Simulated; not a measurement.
According to the unnamed program at the PBEsol level (PAW), Y in the hcp (Mg type) structure (P6_3/mmc) relaxes to a = 3.600 Å, c = 5.579 Å. Y has 12 nearest neighbours from 3.48 Å (anticuboctahedral).

Electronic character: metallic (no gap).

Measured, for comparison: V (Å³/atom) 32.95 [static lattice; 0 K; as given in K. Lejaeghere, V. Van Speybroeck, G. Van Oost et al., Critical reviews in solid state and materials sciences (2013), arXiv:1204.2733] against 31.30. The calculation is for a static lattice.

The cell was relaxed with PBEsol under the symmetry of its start. No spin polarisation was allowed. Axis ratios of metals converge slowly with the k-mesh, so a and c are less sure than the volume. Scalar-relativistic: spin–orbit coupling is off unless named, which matters more the heavier the elements.

Potentials: the earlier of the program's two PAW sets. The files were generated under PBE; for other functionals the program regenerates the frozen cores, and for LDA and PBEsol the local potential too.
